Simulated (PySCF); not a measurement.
# C3HP: a look at the electrons

Aim: take C3HP and compute its lowest excited states, treat its π system by CASSCF and NEVPT2, see where an electron leaves and enters and pull one bond apart with RHF, UHF and CASSCF.

The runs use PySCF 2.14.0; levels as typed in each script, gas phase, geometry from GFN2-xTB.

## 1. The system as given

SMILES `C#CC#P`, 5 atoms, charge 0, spin multiplicity 1.

Bond lengths: C1–C2 1.212 Å, C1–H5 1.049 Å, C2–C3 1.340 Å, C3–P4 1.565 Å. Angles: C2–C1–H5 180.0°, C1–C2–C3 179.9°, C2–C3–P4 179.9°.

As a file:

```mol
C3HP
  3D, bonds by distance, orders not assigned

  5  4  0  0  0  0  0  0  0  0999 V2000
    2.4494    0.0007    0.0000 C   0  0
    1.2375   -0.0009    0.0000 C   0  0
   -0.1023   -0.0011    0.0000 C   0  0
   -1.6670    0.0004    0.0000 P   0  0
    3.4979    0.0018    0.0000 H   0  0
  1  2  8  0
  2  3  8  0
  3  4  8  0
  1  5  8  0
M  END
```

## 2. Excited states (B3LYP/cc-pvdz)

File input.py:

```python
import numpy as np
from pyscf import gto, scf, dft, tdscf
from pyscf.scf import atom_ks, atom_hf
from scipy.linalg import block_diag

def solve(mol, dm0=None, hcore=None):
    mf = (dft.UKS if mol.spin else dft.RKS)(mol, xc='b3lyp')
    mf.grids.level = 3
    mf = mf.density_fit(auxbasis='def2-universal-jkfit')
    mf.conv_tol, mf.max_cycle = 1e-8, 80
    if hcore is not None:
        mf.get_hcore = lambda *args: hcore
    mf.kernel(dm0)
    if not mf.converged:
        mf = mf.newton().run(mf.mo_coeff, mf.mo_occ, max_cycle=30)
    assert mf.converged, 'SCF not converged'
    return mf

mol = gto.M(atom='''
C      2.44943     0.00069     0.00000
C      1.23747    -0.00093     0.00000
C     -0.10228    -0.00107     0.00000
P     -1.66704     0.00041     0.00000
H      3.49794     0.00179     0.00000
''', basis='cc-pvdz', charge=0, spin=0, verbose=4)
mf = solve(mol)
td = mf.TDA()
td.nstates, td.singlet, td.conv_tol = 6, True, 1e-5
td.kernel()
td.analyze()
x, y = np.array([p[0] for p in td.xy]), np.array([p[1] + 0 * p[0] for p in td.xy])
f, mu = td.oscillator_strength(), td.transition_dipole()
nto = [td.get_nto(state=i + 1, verbose=4) for i in range(len(td.e))]
# spherically averaged free atoms, for the promolecule
atm = atom_ks.get_atm_nrks(mol, xc='b3lyp')
pro = block_diag(*[(atm[a[0]][2] * atm[a[0]][3]) @ atm[a[0]][2].T for a in mol._atom])
np.savez('result.npz', e=td.e, f=f, ok=td.converged, w=[n[0] for n in nto], nto=[n[1] for n in nto], x=x, y=y, c=mf.mo_coeff, occ=mf.mo_occ, eps=mf.mo_energy, pro=pro, mu=mu)
```

The run is started by

```
> OMP_NUM_THREADS=1 python input.py
```

The log of the run:

```text
[ENV] PYSCF_TMPDIR <dir>
[ENV] PYSCF_MAX_MEMORY 1375
[INPUT] verbose = 4
[INPUT] num. atoms = 5
[INPUT] num. electrons = 34
[INPUT] charge = 0
[INPUT] spin (= nelec alpha-beta = 2S) = 0
[INPUT] symmetry False subgroup None
[INPUT] Mole.unit = angstrom
[INPUT] Symbol           X                Y                Z      unit          X                Y                Z       unit  Magmom
[INPUT]  1 C      2.449430000000   0.000690000000   0.000000000000 AA    4.628751861293   0.001303911026   0.000000000000 Bohr   0.0
[INPUT]  2 C      1.237470000000  -0.000930000000   0.000000000000 AA    2.338479387366  -0.001757445296   0.000000000000 Bohr   0.0
[INPUT]  3 C     -0.102280000000  -0.001070000000   0.000000000000 AA   -0.193281188021  -0.002022006953   0.000000000000 Bohr   0.0
[INPUT]  4 P     -1.667040000000   0.000410000000   0.000000000000 AA   -3.150249038695   0.000774787711   0.000000000000 Bohr   0.0
[INPUT]  5 H      3.497940000000   0.001790000000   0.000000000000 AA    6.610148600161   0.003382609763   0.000000000000 Bohr   0.0

nuclear repulsion = 102.658638471623
number of shells = 23
number of NR pGTOs = 126
number of NR cGTOs = 65
basis = cc-pvdz
ecp = {}

******** <class 'pyscf.df.df_jk.DFRKS'> ********
method = DFRKS
initial guess = minao
damping factor = 0
level_shift factor = 0
DIIS = <class 'pyscf.scf.diis.CDIIS'>
diis_start_cycle = 1
diis_space = 8
diis_damp = 0
SCF conv_tol = 1e-08
SCF conv_tol_grad = None
SCF max_cycles = 80
direct_scf = False
XC library pyscf.dft.libxc version 7.0.0
    S. Lehtola, C. Steigemann, M. J.T. Oliveira, and M. A.L. Marques.,  SoftwareX 7, 1–5 (2018)
XC functionals = b3lyp
    P. J. Stephens, F. J. Devlin, C. F. Chabalowski, and M. J. Frisch.,  J. Phys. Chem. 98, 11623 (1994)
radial grids:
    Treutler-Ahlrichs [JCP 102, 346 (1995); DOI:10.1063/1.469408] (M4) radial grids

becke partition: Becke, JCP 88, 2547 (1988); DOI:10.1063/1.454033
pruning grids: <function nwchem_prune at 0x726e96185f80>
grids dens level: 3
symmetrized grids: False
atomic radii adjust function: <function treutler_atomic_radii_adjust at 0x726e96186480>
small_rho_cutoff = 0
Set gradient conv threshold to 0.0001
Initial guess from minao.
tot grids = 71344
******** <class 'pyscf.df.df.DF'> ********
auxbasis = def2-universal-jkfit
init E= -456.727541377949
  HOMO = -0.284321696914961  LUMO = -0.129329922887375  gap/eV = 4.21754
cycle= 1 E= -456.146509751467  delta_E= 0.581  |g|= 0.332  |ddm|= 3.66
  HOMO = -0.223616029269622  LUMO = -0.0492926626368197  gap/eV = 4.74358
cycle= 2 E= -455.973110788822  delta_E= 0.173  |g|= 0.753  |ddm|= 1.61
  HOMO = -0.249480571894278  LUMO = -0.0739792844884967  gap/eV = 4.77563
cycle= 3 E= -456.170816201866  delta_E= -0.198  |g|= 0.163  |ddm|= 0.939
  HOMO = -0.259533761806777  LUMO = -0.0824777475741109  gap/eV = 4.81794
cycle= 4 E= -456.180251769004  delta_E= -0.00944  |g|= 0.0304  |ddm|= 0.164
  HOMO = -0.259085263939378  LUMO = -0.0814962580549504  gap/eV = 4.83244
cycle= 5 E= -456.180226075682  delta_E= 2.57e-05  |g|= 0.0313  |ddm|= 0.0462
  HOMO = -0.258828173246641  LUMO = -0.081421917166438  gap/eV = 4.82747
cycle= 6 E= -456.180482640614  delta_E= -0.000257  |g|= 0.00643  |ddm|= 0.034
  HOMO = -0.258672247397361  LUMO = -0.0811268146154109  gap/eV = 4.83126
cycle= 7 E= -456.180498396254  delta_E= -1.58e-05  |g|= 0.00119  |ddm|= 0.00757
  HOMO = -0.258760969884423  LUMO = -0.0811705555192671  gap/eV = 4.83248
cycle= 8 E= -456.180498832273  delta_E= -4.36e-07  |g|= 0.000112  |ddm|= 0.00118
  HOMO = -0.258758741278005  LUMO = -0.081169735029438  gap/eV = 4.83244
cycle= 9 E= -456.180498835688  delta_E= -3.41e-09  |g|= 1.67e-05  |ddm|= 0.000135
  HOMO = -0.258756666761647  LUMO = -0.0811667859820512  gap/eV = 4.83247
Extra cycle  E= -456.180498835019  delta_E= 6.68e-10  |g|= 4.59e-05  |ddm|= 6.43e-05
converged SCF energy = -456.180498835019

******** <class 'pyscf.tdscf.rks.TDA'> for <class 'pyscf.df.df_jk.DFRKS'> ********
nstates = 6 singlet
deg_eia_thresh = 1.000e-03
wfnsym = None
conv_tol = 1e-05
eigh lindep = 1e-12
eigh level_shift = 0
eigh max_cycle = 100

Excitation energies (eV)
[3.38279829 3.60259907 3.60260147 6.08558772 6.27874588 6.27874788]

** Singlet excitation energies and oscillator strengths **
Excited State   1:      3.38280 eV    366.51 nm  f=0.0000
      16 -> 19        0.49918
      17 -> 18       -0.49918
Excited State   2:      3.60260 eV    344.15 nm  f=0.0000
      16 -> 18       -0.49942
      17 -> 19        0.49942
Excited State   3:      3.60260 eV    344.15 nm  f=0.0000
      16 -> 19       -0.49942
      17 -> 18       -0.49942
Excited State   4:      6.08559 eV    203.73 nm  f=0.0000
      14 -> 18        0.49337
      15 -> 19       -0.49337
Excited State   5:      6.27875 eV    197.47 nm  f=0.0000
      14 -> 19        0.49739
      15 -> 18       -0.49739
Excited State   6:      6.27875 eV    197.47 nm  f=0.0000
      14 -> 18       -0.49739
      15 -> 19       -0.49739

** Transition electric dipole moments (AU) **
state          X           Y           Z        Dip. S.      Osc.
  1         0.0000      0.0000      0.0001      0.0000      0.0000
  2        -0.0000     -0.0001      0.0000      0.0000      0.0000
  3         0.0000      0.0000      0.0001      0.0000      0.0000
  4        -0.0000     -0.0000      0.0000      0.0000      0.0000
  5        -0.0000      0.0004      0.0000      0.0000      0.0000
  6         0.0000      0.0000     -0.0004      0.0000      0.0000

** Transition velocity dipole moments (imaginary part, AU) **
state          X           Y           Z        Dip. S.      Osc.
  1         0.0000      0.0000      0.0000      0.0000      0.0000
  2        -0.0000      0.0000     -0.0000      0.0000      0.0000
  3        -0.0000     -0.0000     -0.0000      0.0000      0.0000
  4        -0.0000      0.0000     -0.0000      0.0000      0.0000
  5         0.0000      0.0000      0.0000      0.0000      0.0000
  6         0.0000      0.0000     -0.0000      0.0000      0.0000

** Transition magnetic dipole moments (imaginary part, AU) **
state          X           Y           Z
  1        -0.0000     -0.0013     -0.0000
  2        -0.0000     -0.0000     -0.0004
  3        -0.0000     -0.0004      0.0000
  4         0.0000     -0.0004     -0.0000
  5         0.0000      0.0000     -0.0000
  6        -0.0000     -0.0000     -0.0000
State 1: 3.3828 eV  NTO largest component 0.49897097409452157
    occ-NTO: 0.999521 (MO #17)
    vir-NTO: 0.999853 (MO #18)
State 2: 3.6026 eV  NTO largest component 0.498973380261654
    occ-NTO: 0.999933 (MO #17)
    vir-NTO: 0.999929 (MO #19)
State 3: 3.6026 eV  NTO largest component 0.4989742945192689
    occ-NTO: 0.999933 (MO #16)
    vir-NTO: 0.999929 (MO #19)
State 4: 6.08559 eV  NTO largest component 0.48827324393547616
    occ-NTO: 0.999348 (MO #15)
    vir-NTO: 0.998935 (MO #19)
State 5: 6.27875 eV  NTO largest component 0.49538828582882277
    occ-NTO: 0.999915 (MO #15)
    vir-NTO: 0.999444 (MO #18)
State 6: 6.27875 eV  NTO largest component 0.4953887660969499
    occ-NTO: 0.999915 (MO #14)
    vir-NTO: 0.999444 (MO #18)
Spherically averaged atomic KS for {'P', 'H', 'C'}

******** <class 'pyscf.scf.atom_ks.AtomSphAverageRKS'> ********
method = AtomSphAverageRKS
initial guess = vsap
damping factor = 0
level_shift factor = 0
diis_start_cycle = 1
diis_space = 12
SCF conv_tol = 1e-09
SCF conv_tol_grad = None
SCF max_cycles = 50
direct_scf = True
direct_scf_tol = 1e-13
XC library pyscf.dft.libxc version 7.0.0
    S. Lehtola, C. Steigemann, M. J.T. Oliveira, and M. A.L. Marques.,  SoftwareX 7, 1–5 (2018)
XC functionals = b3lyp
    P. J. Stephens, F. J. Devlin, C. F. Chabalowski, and M. J. Frisch.,  J. Phys. Chem. 98, 11623 (1994)
radial grids:
    Treutler-Ahlrichs [JCP 102, 346 (1995); DOI:10.1063/1.469408] (M4) radial grids

becke partition: Becke, JCP 88, 2547 (1988); DOI:10.1063/1.454033
pruning grids: <function nwchem_prune at 0x726e96185f80>
grids dens level: 3
symmetrized grids: False
atomic radii adjust function: <function treutler_atomic_radii_adjust at 0x726e96186480>
User specified grid scheme (100, 434)
small_rho_cutoff = 0
Set gradient conv threshold to 3.16228e-05
tot grids = 24752
init E= 64.9351662332593
cycle= 1 E= 64.9226655371478  delta_E= -0.0125  |g|=    0  |ddm|= 0.432
cycle= 2 E= 64.9188638249173  delta_E= -0.0038  |g|=    0  |ddm|= 0.218
cycle= 3 E= 64.9170513291325  delta_E= -0.00181  |g|=    0  |ddm|= 0.111
cycle= 4 E= 64.9168899768391  delta_E= -0.000161  |g|=    0  |ddm|= 0.0454
cycle= 5 E= 64.9168140225197  delta_E= -7.6e-05  |g|=    0  |ddm|= 0.0227
cycle= 6 E= 64.9168072272813  delta_E= -6.8e-06  |g|=    0  |ddm|= 0.00931
cycle= 7 E= 64.9168040408185  delta_E= -3.19e-06  |g|=    0  |ddm|= 0.00465
cycle= 8 E= 64.9168037547336  delta_E= -2.86e-07  |g|=    0  |ddm|= 0.00191
cycle= 9 E= 64.9168036206924  delta_E= -1.34e-07  |g|=    0  |ddm|= 0.000955
cycle= 10 E= 64.9168036086484  delta_E= -1.2e-08  |g|=    0  |ddm|= 0.000392
cycle= 11 E= 64.9168036030063  delta_E= -5.64e-09  |g|=    0  |ddm|= 0.000196
cycle= 12 E= 64.916803602298  delta_E= -7.08e-10  |g|=    0  |ddm|= 3.55e-05
Extra cycle  E= 64.916803602253  delta_E= -4.5e-11  |g|=    0  |ddm|= 2.4e-05
Atomic HF for atom  C  converged. SCF energy = 64.916803602253

******** <class 'pyscf.scf.atom_ks.AtomSphAverageRKS'> ********
method = AtomSphAverageRKS
initial guess = vsap
damping factor = 0
level_shift factor = 0
diis_start_cycle = 1
diis_space = 12
SCF conv_tol = 1e-09
SCF conv_tol_grad = None
SCF max_cycles = 50
direct_scf = True
direct_scf_tol = 1e-13
XC library pyscf.dft.libxc version 7.0.0
    S. Lehtola, C. Steigemann, M. J.T. Oliveira, and M. A.L. Marques.,  SoftwareX 7, 1–5 (2018)
XC functionals = b3lyp
    P. J. Stephens, F. J. Devlin, C. F. Chabalowski, and M. J. Frisch.,  J. Phys. Chem. 98, 11623 (1994)
radial grids:
    Treutler-Ahlrichs [JCP 102, 346 (1995); DOI:10.1063/1.469408] (M4) radial grids

becke partition: Becke, JCP 88, 2547 (1988); DOI:10.1063/1.454033
pruning grids: <function nwchem_prune at 0x726e96185f80>
grids dens level: 3
symmetrized grids: False
atomic radii adjust function: <function treutler_atomic_radii_adjust at 0x726e96186480>
User specified grid scheme (100, 434)
small_rho_cutoff = 0
Set gradient conv threshold to 3.16228e-05
tot grids = 24272
init E= -238.503150299225
cycle= 1 E= -238.505019744203  delta_E= -0.00187  |g|=    0  |ddm|= 0.14
cycle= 2 E= -238.505245126304  delta_E= -0.000225  |g|=    0  |ddm|= 0.0642
cycle= 3 E= -238.505302843631  delta_E= -5.77e-05  |g|=    0  |ddm|= 0.0334
cycle= 4 E= -238.505317297143  delta_E= -1.45e-05  |g|=    0  |ddm|= 0.0167
cycle= 5 E= -238.505320896649  delta_E= -3.6e-06  |g|=    0  |ddm|= 0.00836
cycle= 6 E= -238.505321804257  delta_E= -9.08e-07  |g|=    0  |ddm|= 0.00418
cycle= 7 E= -238.505322027198  delta_E= -2.23e-07  |g|=    0  |ddm|= 0.00209
cycle= 8 E= -238.505322084925  delta_E= -5.77e-08  |g|=    0  |ddm|= 0.00104
cycle= 9 E= -238.505322098522  delta_E= -1.36e-08  |g|=    0  |ddm|= 0.000519
cycle= 10 E= -238.505322102179  delta_E= -3.66e-09  |g|=    0  |ddm|= 0.00026
cycle= 11 E= -238.505322102998  delta_E= -8.19e-10  |g|=    0  |ddm|= 0.000127
Extra cycle  E= -238.50532210321  delta_E= -2.12e-10  |g|=    0  |ddm|= 6.49e-05
Atomic HF for atom  P  converged. SCF energy = -238.50532210321

******** <class 'pyscf.scf.atom_ks.AtomSphAverageRKS'> ********
method = AtomSphAverageRKS
initial guess = vsap
damping factor = 0
level_shift factor = 0
diis_start_cycle = 1
diis_space = 12
SCF conv_tol = 1e-09
SCF conv_tol_grad = None
SCF max_cycles = 50
direct_scf = True
direct_scf_tol = 1e-13
XC library pyscf.dft.libxc version 7.0.0
    S. Lehtola, C. Steigemann, M. J.T. Oliveira, and M. A.L. Marques.,  SoftwareX 7, 1–5 (2018)
XC functionals = b3lyp
    P. J. Stephens, F. J. Devlin, C. F. Chabalowski, and M. J. Frisch.,  J. Phys. Chem. 98, 11623 (1994)
radial grids:
    Treutler-Ahlrichs [JCP 102, 346 (1995); DOI:10.1063/1.469408] (M4) radial grids

becke partition: Becke, JCP 88, 2547 (1988); DOI:10.1063/1.454033
pruning grids: <function nwchem_prune at 0x726e96185f80>
grids dens level: 3
symmetrized grids: False
atomic radii adjust function: <function treutler_atomic_radii_adjust at 0x726e96186480>
User specified grid scheme (100, 434)
small_rho_cutoff = 0
Set gradient conv threshold to 3.16228e-05
tot grids = 26240
init E= 102.221376084768
cycle= 1 E= 102.212897709563  delta_E= -0.00848  |g|=    0  |ddm|= 0.231
cycle= 2 E= 102.212811537442  delta_E= -8.62e-05  |g|=    0  |ddm|= 0.0232
cycle= 3 E= 102.212810422608  delta_E= -1.11e-06  |g|=    0  |ddm|= 0.00264
cycle= 4 E= 102.212810408457  delta_E= -1.42e-08  |g|=    0  |ddm|= 0.000297
cycle= 5 E= 102.212810408277  delta_E= -1.8e-10  |g|=    0  |ddm|= 3.35e-05
Extra cycle  E= 102.212810408274  delta_E= -2.29e-12  |g|=    0  |ddm|= 3.78e-06
Atomic HF for atom  H  converged. SCF energy = 102.212810408274
```

Wall time 16 s (1 thread of Intel Xeon Platinum 8375C at 2.90GHz (Ice Lake), shared host); peak memory 0.39 GiB.

The free atoms at the end serve only for the promolecule density; their printed energies are not used.

## 3. What the saved matrices give

TDA singlet states:

| state | energy (eV) | f | leading pair's weight |
| --- | --- | --- | --- |
| S1 | 3.38 | 0.000 | 0.50 |
| S2 | 3.60 | 0.000 | 0.50 |
| S3 | 3.60 | 0.000 | 0.50 |
| S4 | 6.09 | 0.000 | 0.49 |
| S5 | 6.28 | 0.000 | 0.49 |
| S6 | 6.28 | 0.000 | 0.49 |

[end of part 1 of 4]
